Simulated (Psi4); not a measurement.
# S2O (SMILES O=S=S): M05-2X/aug-cc-pVDZ

We compute a structure relaxation of S2O. 

The calculation is run with Psi4 1.11.

1 further run of the same task is left out (set aside as unsound or not needed).

**Measured values to compare with.**

From NIST CCCBDB, for the gas: dipole moment 1.47 D.

The runs below are set against these values where they give the same quantity.

## (1) The structure to begin with

The species is S2O (3 atoms), meant as a singlet with charge 0. SMILES: `O=S=S`. The coordinates come from a GFN2-xTB relaxation. The run starts from this shape.

Bond lengths: O1–S2 1.448 Å, S2–S3 1.909 Å. Angles: O1–S2–S3 114.6°.

## (2) A geometry optimisation at M05-2X/aug-cc-pVDZ

Contents of calc.py:

```python
import psi4

psi4.set_memory('1600 MB')
psi4.set_num_threads(1)
psi4.set_output_file('output.dat', False)

m = psi4.geometry("""
0 1
O
S 1 1.448464
S 2 1.9095 1 114.57094
no_reorient
no_com
""")

psi4.set_options({
    'basis': 'aug-cc-pVDZ',
    'scf_type': 'pk',
    'geom_maxiter': 40,
})

result, w = psi4.optimize("m05-2x", molecule=m, return_wfn=True)
print(f'm05-2x energy: {result:.10f} Eh')
m.save_xyz_file('final.xyz', False)
for k, v in sorted(psi4.core.scalar_variables().items()):
    print(f'{k:45s} {v:18.10f}')
```

Launch:

```bash
$ python calc.py
```

output.dat:

```text
[...]
  Running in cs symmetry.
[...]
  Nuclear repulsion =  141.589668845993202
[...]
  Multiplicity = 1
[...]
  Nalpha       = 20
  Nbeta        = 20
[...]
    Number of basis functions: 77
[...]
   @RKS iter   1:  -871.40471474594642    9.31559e-02   9.87456e-03 ADIIS/DIIS
[...]
   @RKS iter   9:  -871.54803358363097   -1.13687e-12   4.77088e-09 DIIS
[...]
    Orbital Energies [Eh]
    ---------------------
    Doubly Occupied:
       1Ap   -90.205337     2Ap   -90.065381     3Ap   -19.742172
       4Ap    -8.435354     5Ap    -8.311749     6Ap    -6.357074
       1App   -6.356704     7Ap    -6.353087     8Ap    -6.234023
       2App   -6.232407     9Ap    -6.227530    10Ap    -1.205917
      11Ap    -0.928993    12Ap    -0.704789    13Ap    -0.543049
      14Ap    -0.537915     3App   -0.531210    15Ap    -0.380723
       4App   -0.371007    16Ap    -0.346322
[...]
  @RKS Final Energy:  -871.54803358363097
   => Energetics <=
    Nuclear Repulsion Energy =            139.9884239627687634
    One-Electron Energy =               -1480.2088273977562949
    Two-Electron Energy =                 495.9614880854120997
    DFT Exchange-Correlation Energy =     -27.2891182340556391
    Empirical Dispersion Energy =           0.0000000000000000
    VV10 Nonlocal Energy =                  0.0000000000000000
    Total Energy =                       -871.5480335836309678
[...]
 Multipole Moments:
 ------------------------------------------------------------------------------------
     Multipole            Electronic (a.u.)      Nuclear  (a.u.)        Total (a.u.)
 ------------------------------------------------------------------------------------
 L = 1.  Multiply by 2.5417464519 to convert [e a0] to [Debye]
 Dipole X            :         -0.1478573            0.0057296           -0.1421277
 Dipole Y            :         -0.6632387           -0.0128519           -0.6760905
 Dipole Z            :          0.0000000            0.0000000            0.0000000
 Magnitude           :                                                    0.6908681
[...]
  -Total Gradient:
     Atom            X                  Y                   Z
    ------   -----------------  -----------------  -----------------
       1       -0.000201462375    -0.000361234258     0.000000000000
       2       -0.000464805685    -0.000003495930     0.000000000000
       3        0.000122656089    -0.000310353766     0.000000000000
[...]
    Final optimized geometry and variables:
    Molecular point group: cs
    Full point group: Cs
    Geometry (in Angstrom), charge = 0, multiplicity = 1:
    O
    S             1    1.489421
    S             2    1.905211      1  116.429486
[...]
```

Standard output:

```text
Optimizer: Optimization complete!
m05-2x energy: -871.5480335836 Eh
CURRENT ENERGY                                   -871.5480335836
CURRENT REFERENCE ENERGY                         -871.5480335836
DD SOLVATION ENERGY                                 0.0000000000
DFT FUNCTIONAL TOTAL ENERGY                      -871.5480335836
DFT TOTAL ENERGY                                 -871.5480335836
DFT VV10 ENERGY                                     0.0000000000
DFT XC ENERGY                                     -27.2891182341
GRID ELECTRONS ALPHA                               19.9999975157
GRID ELECTRONS BETA                                19.9999975157
GRID ELECTRONS TOTAL                               39.9999950315
NUCLEAR REPULSION ENERGY                          139.9884239628
ONE-ELECTRON ENERGY                             -1480.2088273978
OPTIMIZATION ITERATIONS                             4.0000000000
PCM POLARIZATION ENERGY                             0.0000000000
PE ENERGY                                           0.0000000000
SCF ITERATION ENERGY                             -871.5480335836
SCF ITERATIONS                                      9.0000000000
SCF TOTAL ENERGY                                 -871.5480335836
TWO-ELECTRON ENERGY                               495.9614880854
XC GRID RADIAL POINTS                              75.0000000000
XC GRID SPHERICAL POINTS                          302.0000000000
XC GRID TOTAL POINTS                            65902.0000000000
```

It took 2 min on 1 thread of Intel Xeon Platinum 8175M at 2.50GHz (Skylake/Cascade Lake), shared host; peak memory 0.76 GiB.

Steps, from the record of the run:

| step | energy from the first frame kept (eV) | largest force (eV/Å) |
| --- | --- | --- |
| 0 | 0.0000 | 2.6433 |
| 1 | -0.0493 | 0.8467 |
| 2 | -0.0566 | 0.0881 |
| 3 | -0.0567 | 0.0239 |

After the run. Bond lengths: O1–S2 1.489 Å, S2–S3 1.905 Å. Angles: O1–S2–S3 116.4°.

## (3) Summary of results

At M05-2X/aug-cc-pVDZ:

```
               quantity          value
total energy at the end  -871.54803 Eh
          dipole moment         1.76 D
            HOMO energy       -9.42 eV
            LUMO energy       -3.28 eV
          HOMO–LUMO gap        6.14 eV
```

**Reading.** At the final geometry: Bond lengths: O1–S2 1.489 Å, S2–S3 1.905 Å. Angles: O1–S2–S3 116.4°. The optimisation took 4 steps and changed the energy by -0.057 eV. The measured dipole moment is 1.47 D (NIST CCCBDB); the computed value is 0.29 D (19 %) too high.
